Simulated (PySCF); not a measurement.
# One shape, several levels: SO2 (sulfur dioxide)

We compute a comparison of 6 runs (B2PLYP/STO-3G, B3LYP/STO-3G, PBE0/STO-3G, r2SCAN/STO-3G, BCCD(T)/STO-3G, CCSD(T)/STO-3G) of SO2 (sulfur dioxide). The job is set up through a Python script.

The results are computed with PySCF 2.14.0.

2 further runs of the same task are left out: 2 set aside as unsound or not needed.

**What is known from experiment.**

In its ground state SO$_2$ is a bent molecule with two equivalent, short S–O bonds of multiple-bond character, whose motions are a symmetric stretch $\nu_1$, a bend $\nu_2$ and an antisymmetric stretch $\nu_3$.

For the ground state, FTIR absorption of 1000 µL/L SO$_2$ in SF$_6$ at about atmospheric pressure has its characteristic peak at $1360$ cm$^{-1}$ [2]. The source calls this the symmetrical stretch [2], but the position is that of $\nu_3$; $\nu_1$ lies well below it. The monomer in its stable site in solid argon at 10 K has $\nu_3$ at $1355.0$ cm$^{-1}$ [3], and the small difference may come from the matrix.

Most of the values here are for the excited $\tilde{C}\,^1B_2$ state. Its 0–0 origin, from rotationally resolved UV spectra of earlier work, is $42573.450 \pm 0.004$ cm$^{-1}$ (uncertainties for this state are $2\sigma$) [1]. This origin includes the change in zero-point energy, which puts it roughly 700 cm$^{-1}$ below the difference between the potential minima. The same earlier work gives $\nu_2 = 377.483 \pm 0.004$ cm$^{-1}$, and a Coriolis-deperturbed fit based on earlier data gives $\nu_1 = 960.047 \pm 0.019$ cm$^{-1}$ [1].

IR-UV double resonance fluorescence in a supersonic jet places the $\nu_3$ fundamental at $212.576 \pm 0.006$ cm$^{-1}$ and the deperturbed levels $(0,0,3)$ and $(0,0,5)$ at $890.943 \pm 0.011$ and $1595.795 \pm 0.013$ cm$^{-1}$ [1]. The step from one to three quanta is thus 678 cm$^{-1}$, more than three times the fundamental, so no harmonic ladder describes this mode. Combination levels include $(0,1,1)$ at $582.196 \pm 0.010$ cm$^{-1}$, also deperturbed, and $(1,0,1)$ at $1261.311 \pm 0.007$ cm$^{-1}$ [1].

The effective rotational constants of the $\tilde{C}$ zero-point level, again from earlier work, are $A = 1.15050 \pm 0.00009$, $B = 0.34751 \pm 0.00005$ and $C = 0.26537 \pm 0.00004$ cm$^{-1}$ [1]. With one quantum of $\nu_3$ they become $1.1474 \pm 0.0016$, $0.3444 \pm 0.0005$ and $0.2614 \pm 0.0004$ cm$^{-1}$ [1].

In the absorption band between 190 and 220 nm, trace SO$_2$ in SF$_6$ has a peak at $205.79$ nm, located from the common zero of first-derivative spectra taken with an excimer lamp [4]. It is a single vibronic feature and not a vertical excitation energy.

Double ionisation of an effusive jet by $40.81$ eV photons, followed by electron and ion coincidences, yields O$_2^+$ + S$^+$ with an onset at about $35.3$ eV and peak intensity at about $36.2$ eV [5]. The channel arises from dication states in the region of $^3B_1$, $^1B_1$ and $^1B_2$, and its onset is well above the thermodynamic threshold for ground-state products [5].

Sources

[1] "Observation of b$_2$ symmetry vibrational levels of the SO$_2$ $\tilde{\mbox{C}}$ $^1$B$_2$ state: Vibrational level staggering, Coriolis interactions, and rotation-vibration constants" (2016, arXiv:1604.06817)
[2] "Electrochemical and Infrared Absorption Spectroscopy Detection of SF6 Decomposition Products" (2017, doi:10.3390/s17112627)
[3] "Structure and IR Spectroscopic Properties of HNCO Complexes with SO2 Isolated in Solid Argon" (2021, doi:10.3390/molecules26216441)
[4] "Application of Excimer Lamp in Quantitative Detection of SF6 Decomposition Component SO2" (2021, doi:10.3390/s21248165)
[5] "Abiotic molecular oxygen production -- ionic pathway from sulphur dioxide" (2021, arXiv:2108.12672)

This is context; the session makes no direct comparison.

### 1 The molecule

The species is SO2 (3 atoms), meant as a singlet with charge 0. SMILES: `O=S=O`. One bond was lengthened or shortened from a relaxed shape.

Bond lengths: O1–S2 1.431 Å, S2–O3 1.717 Å. Angles: O1–S2–O3 118.9°.

### 2 A single-point energy at B2PLYP/STO-3G (run 1)

The input, run.py:

```python
from pyscf import gto, dft, mp

system = gto.Mole()
system.atom = [
    ('O', (-1.061484, 0.917993, -0.476694)),
    ('S', (0.182456, 0.629473, 0.169606)),
    ('O', (0.704900, -1.003280, 0.272720)),
]
system.spin = 0
system.basis = 'sto-3g'
system.max_memory = 1860
system.verbose = 4
system.charge = 0
system.build()

calc0 = dft.RKS(system)
calc0.xc = '0.53*HF + 0.47*B88, 0.73*LYP'
calc0.conv_tol = 1e-10
calc0.grids.level = 5
calc0.kernel()
if not calc0.converged:
    calc0 = calc0.newton().run(calc0.mo_coeff, calc0.mo_occ)

pt = mp.MP2(calc0, frozen=7).run()
e_final = calc0.e_tot + 0.27 * pt.e_corr
print('PT2 part  %.8f' % (0.27 * pt.e_corr))
print(f'total energy: {e_final:.8f} hartree')
```

Started as:

```console
$ OMP_NUM_THREADS=1 python run.py
```

Log:

```text
PySCF version 2.14.0

[... 77 lines left out ...]
converged SCF energy = -541.529965473113
[... 1 line left out ...]
******** <class 'pyscf.mp.mp2.RMP2'> ********
nocc = 9, nmo = 12
frozen orbitals 7
E(RMP2) = -541.909326703237  E_corr = -0.379361230123325
E(SCS-RMP2) = -541.90585853397  E_corr = -0.375893060856672
E_corr(same-spin) = -0.0915466330284441
E_corr(oppo-spin) = -0.287814597094881
PT2 part  -0.10242753
total energy: -541.63239301 hartree
```

Wall time 2.4 s (1 thread of Arm Neoverse V2, shared host); peak memory 0.19 GiB.

### 3 The energy at B3LYP/STO-3G (run 2)

The input, run.py:

```python
from pyscf import gto, dft

mol = gto.M(
    atom=[
    ('O', (-1.061484, 0.917993, -0.476694)),
    ('S', (0.182456, 0.629473, 0.169606)),
    ('O', (0.704900, -1.003280, 0.272720)),
],
    max_memory=1860,
    charge=0,
    basis='sto-3g',
    spin=0,
    verbose=3,
)

mf = dft.RKS(mol)
mf.xc = 'b3lyp'
mf.conv_tol = 1e-10
mf.grids.level = 5
mf.kernel()
if not mf.converged:
    mf = mf.newton().run(mf.mo_coeff, mf.mo_occ)

e_final = mf.e_tot
print('Final energy', e_final)
```

Started as:

```console
$ OMP_NUM_THREADS=1 python run.py
```

Log:

```text
converged SCF energy = -541.947839588329
Final energy -541.947839588329
```

Run time: 2.5 s. Hardware: 1 thread of Arm Neoverse V2, shared host; peak memory 0.19 GiB.

Runs 3 to 5 aren't shown in full; the table further down has their settings and results.

### 4 A single-point energy at CCSD(T)/STO-3G (run 6)

The input, calc.py:

```python
from pyscf import gto, cc

molecule = gto.M(
    atom='O -1.061484 0.917993 -0.476694; S 0.182456 0.629473 0.169606; O 0.704900 -1.003280 0.272720',
    max_memory=1860,
    spin=0,
    basis='sto-3g',
    verbose=3,
)

hf = molecule.RHF()
hf.conv_tol = 1e-10
hf.kernel()
if not hf.converged:
    hf = hf.newton().run(hf.mo_coeff, hf.mo_occ)

mycc = cc.CCSD(hf, frozen=7)
mycc.kernel()
e_t = mycc.ccsd_t()
e_tot = mycc.e_tot + e_t
print('Final energy', e_tot)
```

Started as:

```console
$ OMP_NUM_THREADS=1 python calc.py
```

Log:

```text
converged SCF energy = -540.608790639029
E(CCSD) = -540.8266587757253  E_corr = -0.21786813669602
CCSD(T) correction = -0.0378520447456479
Final energy -540.8645108204709
```

Wall time 0.81 s (1 thread of Arm Neoverse V2, shared host); peak memory 0.12 GiB.

### 5 The series

| run | level | frozen core orbitals | integration grid | energy (Eh) | dipole moment (D) of the reference | HOMO energy (eV) | LUMO energy (eV) | wall time |
| --- | --- | --- | --- | --- | --- | --- | --- | --- |
| 1 | B2PLYP/STO-3G | 7 | 5 | -541.632393 | 1.43 | -4.97 | 1.37 | 2.4 s |
| 2 | B3LYP/STO-3G | – | 5 | -541.947840 | 1.28 | -3.16 | 0.09 | 2.5 s |
| 3 | PBE0/STO-3G | – | 5 | -541.690417 | 1.27 | -3.50 | 0.21 | 2.2 s |
| 4 | r2SCAN/STO-3G | – | 5 | -541.919977 | 1.26 | -1.88 | -0.55 | 4.2 s |
| 5 | BCCD(T)/STO-3G | 7 | – | -540.857639 | – | – | – | 1.2 s |
| 6 | CCSD(T)/STO-3G | 7 | – | -540.864511 | 1.91 | -7.22 | 3.51 | 0.81 s |

### 6 Outcome

| quantity | value |
| --- | --- |
| run 6: total energy | -540.86451 Eh |
| run 6: dipole moment (Hartree–Fock density) | 1.91 D |
| run 6: HOMO energy (Hartree–Fock orbitals) | -7.22 eV |
| run 6: LUMO energy (Hartree–Fock orbitals) | 3.51 eV |
| run 6: HOMO–LUMO gap (Hartree–Fock orbitals) | 10.73 eV |
| run 6: correlation energy (7 core orbitals frozen) | -255.7 mEh |
| run 6: (T) correction | -37.85 mEh |
| run 6: T1 diagnostic | 0.094 |

In words: Over runs 1, 2, 3, 4 the dipole moment (its size) runs from 1.26 D (r2SCAN/STO-3G) to 1.43 D (B2PLYP/STO-3G). A double hybrid's value is that of its SCF part. Over runs 1, 2, 3, 4 the HOMO–LUMO gap runs from 1.33 eV (r2SCAN/STO-3G) to 6.33 eV (B2PLYP/STO-3G). Totals of different functionals can't be ranked against each other. In run 6 the T1 diagnostic is large, so a single reference may not serve. In runs 1, 2, 3, 4, 5, 6 the basis is minimal, so the values are rough. All runs together took 13 s, the longest 4.2 s.
